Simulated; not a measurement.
# H2O2 (triplet): PBE, r2SCAN, B97M-V, PBE0, B3LYP over vertical spin and charge gaps and displaced geometries, cc-pVDZ, part 2 of 3

Gaussian basis; cc-pVDZ, all electrons in the functionals. The steps go on from the part before.

## (13) r2SCAN, charge 1, quartet

Input file in.yaml:

```yaml
crystal:
  periodic: [false, false, false]
  atoms:
    - {symbol: O, position_ang: [0.000000, -0.114833, 0.934723]}
    - {symbol: O, position_ang: [0.000000, 0.114833, -0.934723]}
    - {symbol: H, position_ang: [0.000000, 0.851694, 1.008223]}
    - {symbol: H, position_ang: [0.000000, -0.851694, -1.008223]}
basis:
  gaussian: {orbitals: cc-pVDZ}
total_charge: 1
magnetization: {spin_polarized: true, initial_magnetization: 3}
hamiltonian: {xc: {name: r2SCAN}}
```

Run with:

```
$ dft run in.yaml --threads 1 --pin off --events-out ev --progress --plain --max-ram 2393MiB
```

What it wrote, shortened:

```text
Functional definition: r2SCAN
  name "r2SCAN"
  cite "Furness, Kaplan, Ning, Perdew & Sun, J. Phys. Chem. Lett. 11, 8208 (2020) doi:10.1021/acs.jpclett.0c02405"
  cite "Furness, Kaplan, Ning, Perdew & Sun, J. Phys. Chem. Lett. 11, 9248 (2020) doi:10.1021/acs.jpclett.0c03077"
  parent r2scan
[...]
386 factors; their error is unknown
[...]
mean field -4109.11690665 eV, -151.0072610598 hartree, gradient 1.1e-5 eV, S^2 3.761195; 1 other end points of the search recorded, 0 dependent functions left out
reference -4109.11691074 eV, -151.0072612101 hartree; 10, 7 occupied and 28, 31 virtual orbitals, 386 factors
Total energy: -4109.11691074 eV, -151.0072612101 hartree
```

Run time: 1.2 s. Hardware: 1 thread of Arm Neoverse V2, shared host.

From the report: ⟨S²⟩ of the determinant 3.761 (pure quartet: 3.75).

From charge 0, triplet: +11.131 eV.

## (14) r2SCAN, displaced geometry v1

Input file in.yaml:

```yaml
crystal:
  periodic: [false, false, false]
  atoms:
    - {symbol: O, position_ang: [0.000644, -0.107937, 0.942272]}
    - {symbol: O, position_ang: [-0.000189, 0.105586, -0.938327]}
    - {symbol: H, position_ang: [0.047775, 0.901757, 0.962006]}
    - {symbol: H, position_ang: [-0.055002, -0.864445, -1.024637]}
basis:
  gaussian: {orbitals: cc-pVDZ}
magnetization: {spin_polarized: true, initial_magnetization: 2}
hamiltonian: {xc: {name: r2SCAN}}
```

Launched as before.

What it wrote, shortened:

```text
Functional definition: r2SCAN
  name "r2SCAN"
  cite "Furness, Kaplan, Ning, Perdew & Sun, J. Phys. Chem. Lett. 11, 8208 (2020) doi:10.1021/acs.jpclett.0c02405"
  cite "Furness, Kaplan, Ning, Perdew & Sun, J. Phys. Chem. Lett. 11, 9248 (2020) doi:10.1021/acs.jpclett.0c03077"
  parent r2scan
[...]
386 factors; their error is unknown
[...]
mean field -4120.22929883 eV, -151.4156339401 hartree, gradient 3.1e-5 eV, S^2 2.009962; 4 other end points of the search recorded, 0 dependent functions left out
reference -4120.22930428 eV, -151.4156341405 hartree; 10, 8 occupied and 28, 30 virtual orbitals, 386 factors
Total energy: -4120.22930428 eV, -151.4156341405 hartree
```

Wall time 1.8 s (1 thread of Arm Neoverse V2, shared host).

From the report: ⟨S²⟩ of the determinant 2.010 (pure triplet: 2.00).

From charge 0, triplet: +0.019 eV.

## (15) r2SCAN, displaced geometry v2

Input file in.yaml:

```yaml
crystal:
  periodic: [false, false, false]
  atoms:
    - {symbol: O, position_ang: [0.080319, -0.115709, 0.928528]}
    - {symbol: O, position_ang: [-0.084555, 0.122331, -0.929325]}
    - {symbol: H, position_ang: [-0.007935, 0.826768, 1.005441]}
    - {symbol: H, position_ang: [0.075174, -0.931889, -0.992791]}
basis:
  gaussian: {orbitals: cc-pVDZ}
magnetization: {spin_polarized: true, initial_magnetization: 2}
hamiltonian: {xc: {name: r2SCAN}}
```

Same command.

What it wrote, shortened:

```text
Functional definition: r2SCAN
  name "r2SCAN"
  cite "Furness, Kaplan, Ning, Perdew & Sun, J. Phys. Chem. Lett. 11, 8208 (2020) doi:10.1021/acs.jpclett.0c02405"
  cite "Furness, Kaplan, Ning, Perdew & Sun, J. Phys. Chem. Lett. 11, 9248 (2020) doi:10.1021/acs.jpclett.0c03077"
  parent r2scan
[...]
386 factors; their error is unknown
[...]
mean field -4120.06928758 eV, -151.4097536353 hartree, gradient 3.5e-5 eV, S^2 2.010399; 4 other end points of the search recorded, 0 dependent functions left out
reference -4120.06929308 eV, -151.4097538375 hartree; 10, 8 occupied and 28, 30 virtual orbitals, 386 factors
Total energy: -4120.06929308 eV, -151.4097538375 hartree
```

It took 1.8 s on 1 thread of Arm Neoverse V2, shared host.

From the report: ⟨S²⟩ of the determinant 2.010 (pure triplet: 2.00).

From charge 0, triplet: +0.179 eV.

## (16) B97M-V, charge 0, triplet

Input file in.yaml:

```yaml
crystal:
  periodic: [false, false, false]
  atoms:
    - {symbol: O, position_ang: [0.000000, -0.114833, 0.934723]}
    - {symbol: O, position_ang: [0.000000, 0.114833, -0.934723]}
    - {symbol: H, position_ang: [0.000000, 0.851694, 1.008223]}
    - {symbol: H, position_ang: [0.000000, -0.851694, -1.008223]}
basis:
  gaussian: {orbitals: cc-pVDZ}
magnetization: {spin_polarized: true, initial_magnetization: 2}
hamiltonian: {xc: {name: B97M-V}}
```

The command is unchanged.

What it wrote, shortened:

```text
Functional definition: B97M-V
  name "B97M-V"
  cite "Mardirossian & Head-Gordon, J. Chem. Phys. 142, 074111 (2015) doi:10.1063/1.4907719"
  cite "Becke, J. Chem. Phys. 107, 8554 (1997) doi:10.1063/1.475007"
  cite "Vydrov & Van Voorhis, J. Chem. Phys. 133, 244103 (2010) doi:10.1063/1.3521275"
  # Of w^i u^j: cxij and so on, Table III.
[...]
  gx(w, u) = cx00 + cx01*u + cx02*u^2 + (cx10 + cx11*u)*w
[...]
  gos(w, u) = cos00 + cos01*u + cos03*u^3 + cos10*w + cos32*w^3*u^2
[...]
      + integral(e_c_pw_mod_opposite_spin*gos(b97_w_opposite, b97_u_opposite)) + vv10(b, c)
386 factors; their error is unknown
[...]
mean field -4120.80928503 eV, -151.4369480401 hartree, gradient 9.6e-6 eV, S^2 2.009699; 2 other end points of the search recorded, 0 dependent functions left out
reference -4120.80930977 eV, -151.4369489490 hartree; 10, 8 occupied and 28, 30 virtual orbitals, 386 factors
Total energy: -4120.80930977 eV, -151.4369489490 hartree
```

Run time: 4.8 s. Hardware: 1 thread of Arm Neoverse V2, shared host.

From the report: ⟨S²⟩ of the determinant 2.010 (pure triplet: 2.00).

## (17) B97M-V, charge 0, quintet

Edit in.yaml of step 16 so:

```diff
@@ -9,3 +9,3 @@
   gaussian: {orbitals: cc-pVDZ}
-magnetization: {spin_polarized: true, initial_magnetization: 2}
+magnetization: {spin_polarized: true, initial_magnetization: 4}
 hamiltonian: {xc: {name: B97M-V}}
```

Same command.

What it wrote, shortened:

```text
Functional definition: B97M-V
  name "B97M-V"
  cite "Mardirossian & Head-Gordon, J. Chem. Phys. 142, 074111 (2015) doi:10.1063/1.4907719"
  cite "Becke, J. Chem. Phys. 107, 8554 (1997) doi:10.1063/1.475007"
  cite "Vydrov & Van Voorhis, J. Chem. Phys. 133, 244103 (2010) doi:10.1063/1.3521275"
  # Of w^i u^j: cxij and so on, Table III.
[...]
  gx(w, u) = cx00 + cx01*u + cx02*u^2 + (cx10 + cx11*u)*w
[...]
  gos(w, u) = cos00 + cos01*u + cos03*u^3 + cos10*w + cos32*w^3*u^2
[...]
      + integral(e_c_pw_mod_opposite_spin*gos(b97_w_opposite, b97_u_opposite)) + vv10(b, c)
386 factors; their error is unknown
[...]
mean field -4113.44897552 eV, -151.1664616546 hartree, gradient 2.8e-5 eV, S^2 6.008759; 1 other end points of the search recorded, 0 dependent functions left out
reference -4113.44901356 eV, -151.1664630524 hartree; 11, 7 occupied and 27, 31 virtual orbitals, 386 factors
Total energy: -4113.44901356 eV, -151.1664630524 hartree
```

Run time: 2.5 s. Hardware: 1 thread of Arm Neoverse V2, shared host.

From the report: ⟨S²⟩ of the determinant 6.009 (pure quintet: 6.00).

From charge 0, triplet: +7.360 eV.

## (18) B97M-V, charge 1, doublet

Edit in.yaml of step 17 so:

```diff
@@ -9,3 +9,4 @@
   gaussian: {orbitals: cc-pVDZ}
-magnetization: {spin_polarized: true, initial_magnetization: 4}
+total_charge: 1
+magnetization: {spin_polarized: true, initial_magnetization: 1}
 hamiltonian: {xc: {name: B97M-V}}
```

Same command.

What it wrote, shortened:

```text
Functional definition: B97M-V
  name "B97M-V"
  cite "Mardirossian & Head-Gordon, J. Chem. Phys. 142, 074111 (2015) doi:10.1063/1.4907719"
  cite "Becke, J. Chem. Phys. 107, 8554 (1997) doi:10.1063/1.475007"
  cite "Vydrov & Van Voorhis, J. Chem. Phys. 133, 244103 (2010) doi:10.1063/1.3521275"
  # Of w^i u^j: cxij and so on, Table III.
[...]
  gx(w, u) = cx00 + cx01*u + cx02*u^2 + (cx10 + cx11*u)*w
[...]
  gos(w, u) = cos00 + cos01*u + cos03*u^3 + cos10*w + cos32*w^3*u^2
[...]
      + integral(e_c_pw_mod_opposite_spin*gos(b97_w_opposite, b97_u_opposite)) + vv10(b, c)
386 factors; their error is unknown
[...]
mean field -4109.96670145 eV, -151.0384904427 hartree, gradient 1.9e-5 eV, S^2 1.106796; 10 other end points of the search recorded, 0 dependent functions left out
reference -4109.96672161 eV, -151.0384911837 hartree; 9, 8 occupied and 29, 30 virtual orbitals, 386 factors
Total energy: -4109.96672161 eV, -151.0384911837 hartree
```

It took 16 s on 1 thread of Arm Neoverse V2, shared host.

From the report: ⟨S²⟩ of the determinant 1.107 (pure doublet: 0.75).

From charge 0, triplet: +10.843 eV.

## (19) PBE0, charge 0, triplet

Edit in.yaml of step 18 so:

```diff
@@ -9,4 +9,4 @@
   gaussian: {orbitals: cc-pVDZ}
-total_charge: 1
-magnetization: {spin_polarized: true, initial_magnetization: 1}
-hamiltonian: {xc: {name: B97M-V}}
+magnetization: {spin_polarized: true, initial_magnetization: 2}
+hamiltonian: {xc: {name: PBE0}}
+output: {forces: true, orbitals: {seedname: orbitals}}
```

The command is unchanged.

What it wrote:

```text
Functional definition: PBE0
  name "PBE0"
  cite "Adamo & Barone, J. Chem. Phys. 110, 6158 (1999) doi:10.1063/1.478522"
  cite "Perdew, Burke & Ernzerhof, Phys. Rev. Lett. 77, 3865 (1996) doi:10.1103/PhysRevLett.77.3865"
  parent pbe
  parameter a = 0.25
  parameter kappa = 0.804
  parameter beta = 0.06672455060314922
  exchange = (1 - a)*pbe_x(kappa = kappa, mu = beta*pi^2/3) + a*exact_x
  correlation = pbe_c(beta = beta)
351 factors; integrals over basis functions are off by at most 1.5e-3 eV
mean field evaluation 1: about -4115.8276 eV, gradient 2.1e1 eV
mean field evaluation 2: about -4115.8793 eV, gradient 2.1e1 eV
mean field evaluation 4: about -4117.4037 eV, gradient 5.2e-1 eV
mean field evaluation 8: about -4117.5303 eV, gradient 3.9e-2 eV
mean field evaluation 16: about -4117.5303 eV, gradient 5.2e-5 eV
mean field evaluation 32: about -4117.4992 eV, gradient 4.6e-1 eV
mean field -4117.53033949 eV, -151.3164490140 hartree, gradient 1.8e-6 eV, S^2 2.009762; 2 other end points of the search recorded, 0 dependent functions left out
the calculation of the forces begins
reference -4117.53035177 eV, -151.3164494651 hartree; 10, 8 occupied and 28, 30 virtual orbitals, 351 factors
Total energy: -4117.53035177 eV, -151.3164494651 hartree
Atom 0 at     0.000000    -0.114833     0.934723 Å, force     0.000000    -0.284902    -0.037739 eV/Å
Atom 1 at     0.000000     0.114833    -0.934723 Å, force    -0.000000     0.284902     0.037739 eV/Å
Atom 2 at     0.000000     0.851694     1.008223 Å, force    -0.000000     0.260640    -0.009223 eV/Å
Atom 3 at     0.000000    -0.851694    -1.008223 Å, force     0.000000    -0.260640     0.009223 eV/Å
Dipole moment:     0.000000     0.000000     0.000000 e Å
```

Wall time 1.5 s (1 thread of Arm Neoverse V2, shared host).

From the report: ⟨S²⟩ of the determinant 2.010 (pure triplet: 2.00).

## (20) PBE0, charge 0, singlet

Edit in.yaml of step 19 so:

```diff
@@ -9,4 +9,4 @@
   gaussian: {orbitals: cc-pVDZ}
-magnetization: {spin_polarized: true, initial_magnetization: 2}
+magnetization: {spin_polarized: true, initial_magnetization: 0}
 hamiltonian: {xc: {name: PBE0}}
-output: {forces: true, orbitals: {seedname: orbitals}}
+output: {orbitals: {seedname: orbitals}}
```

The command is unchanged.

What it wrote, shortened:

```text
Functional definition: PBE0
  name "PBE0"
  cite "Adamo & Barone, J. Chem. Phys. 110, 6158 (1999) doi:10.1063/1.478522"
  cite "Perdew, Burke & Ernzerhof, Phys. Rev. Lett. 77, 3865 (1996) doi:10.1103/PhysRevLett.77.3865"
  parent pbe
[...]
351 factors; integrals over basis functions are off by at most 1.5e-3 eV
[...]
mean field -4118.20721384 eV, -151.3413236876 hartree, gradient 4.0e-6 eV, S^2 0.282763; 5 other end points of the search recorded, 0 dependent functions left out
reference -4118.20722660 eV, -151.3413241563 hartree; 9, 9 occupied and 29, 29 virtual orbitals, 351 factors
Total energy: -4118.20722660 eV, -151.3413241563 hartree
```

Run time: 2.5 s. Hardware: 1 thread of Arm Neoverse V2, shared host.

From the report: ⟨S²⟩ of the determinant 0.283 (pure singlet: 0.00).

From charge 0, triplet: -0.677 eV.

## (21) PBE0, charge 0, quintet

Edit in.yaml of step 20 so:

```diff
@@ -9,3 +9,3 @@
   gaussian: {orbitals: cc-pVDZ}
-magnetization: {spin_polarized: true, initial_magnetization: 0}
+magnetization: {spin_polarized: true, initial_magnetization: 4}
 hamiltonian: {xc: {name: PBE0}}
```

Same command.

What it wrote, shortened:

```text
Functional definition: PBE0
  name "PBE0"
  cite "Adamo & Barone, J. Chem. Phys. 110, 6158 (1999) doi:10.1063/1.478522"
  cite "Perdew, Burke & Ernzerhof, Phys. Rev. Lett. 77, 3865 (1996) doi:10.1103/PhysRevLett.77.3865"
  parent pbe
[...]
351 factors; integrals over basis functions are off by at most 1.5e-3 eV
[...]
mean field -4110.28678450 eV, -151.0502532778 hartree, gradient 1.4e-5 eV, S^2 6.007301; 2 other end points of the search recorded, 0 dependent functions left out
reference -4110.28680345 eV, -151.0502539743 hartree; 11, 7 occupied and 27, 31 virtual orbitals, 351 factors
Total energy: -4110.28680345 eV, -151.0502539743 hartree
```

Run time: 1.1 s. Hardware: 1 thread of Arm Neoverse V2, shared host.

From the report: ⟨S²⟩ of the determinant 6.007 (pure quintet: 6.00).

From charge 0, triplet: +7.244 eV.

## (22) PBE0, charge 1, doublet

Edit in.yaml of step 21 so:

```diff
@@ -9,4 +9,5 @@
   gaussian: {orbitals: cc-pVDZ}
-magnetization: {spin_polarized: true, initial_magnetization: 4}
+total_charge: 1
+magnetization: {spin_polarized: true, initial_magnetization: 1}
 hamiltonian: {xc: {name: PBE0}}
-output: {orbitals: {seedname: orbitals}}
+output: {forces: true, orbitals: {seedname: orbitals}}
```

Same command.

What it wrote, shortened:

```text
Functional definition: PBE0
  name "PBE0"
  cite "Adamo & Barone, J. Chem. Phys. 110, 6158 (1999) doi:10.1063/1.478522"
  cite "Perdew, Burke & Ernzerhof, Phys. Rev. Lett. 77, 3865 (1996) doi:10.1103/PhysRevLett.77.3865"
  parent pbe
[...]
349 factors; integrals over basis functions are off by at most 1.5e-3 eV
[...]
mean field -4106.68750427 eV, -150.9179821693 hartree, gradient 1.1e-5 eV, S^2 1.286852; 10 other end points of the search recorded, 0 dependent functions left out
[...]
WARN: the results are in doubt because the forces break the atoms' symmetry
[...]
Total energy: -4106.68751558 eV, -150.9179825847 hartree
Atom 0 at     0.000000    -0.114833     0.934723 Å, force     0.065364    -1.058598    -2.544457 eV/Å
Atom 1 at     0.000000     0.114833    -0.934723 Å, force     0.065363     0.680806     2.614302 eV/Å
Atom 2 at     0.000000     0.851694     1.008223 Å, force    -0.065363     1.801401     0.571677 eV/Å
Atom 3 at     0.000000    -0.851694    -1.008223 Å, force    -0.065364    -1.423609    -0.641522 eV/Å
Dipole moment:    -0.012547     0.002618     0.116432 e Å
In doubt: the forces break the atoms' symmetry
```

It took 5.5 s on 1 thread of Arm Neoverse V2, shared host.

From the report: ⟨S²⟩ of the determinant 1.287 (pure doublet: 0.75). The determinant is far from a pure spin state, so its energy mixes those of several spin states (harmless only where they are near-degenerate, as at dissociation). The program marks this result as in doubt; its last lines say why.

From charge 0, triplet: +10.843 eV.

## (23) PBE0, charge 1, quartet

Edit in.yaml of step 22 so:

```diff
@@ -10,4 +10,4 @@
 total_charge: 1
-magnetization: {spin_polarized: true, initial_magnetization: 1}
+magnetization: {spin_polarized: true, initial_magnetization: 3}
 hamiltonian: {xc: {name: PBE0}}
-output: {forces: true, orbitals: {seedname: orbitals}}
+output: {orbitals: {seedname: orbitals}}
```

Same command.

What it wrote, shortened:

```text
Functional definition: PBE0
  name "PBE0"
  cite "Adamo & Barone, J. Chem. Phys. 110, 6158 (1999) doi:10.1063/1.478522"
  cite "Perdew, Burke & Ernzerhof, Phys. Rev. Lett. 77, 3865 (1996) doi:10.1103/PhysRevLett.77.3865"
  parent pbe
[...]
349 factors; integrals over basis functions are off by at most 1.5e-3 eV
[...]
mean field -4106.62884695 eV, -150.9158265524 hartree, gradient 6.0e-5 eV, S^2 3.759460; 1 other end points of the search recorded, 0 dependent functions left out
reference -4106.62885857 eV, -150.9158269794 hartree; 10, 7 occupied and 28, 31 virtual orbitals, 349 factors
Total energy: -4106.62885857 eV, -150.9158269794 hartree
```

Run time: 0.69 s. Hardware: 1 thread of Arm Neoverse V2, shared host.

From the report: ⟨S²⟩ of the determinant 3.759 (pure quartet: 3.75).

From charge 0, triplet: +10.901 eV.

[end of part 2 of 3]
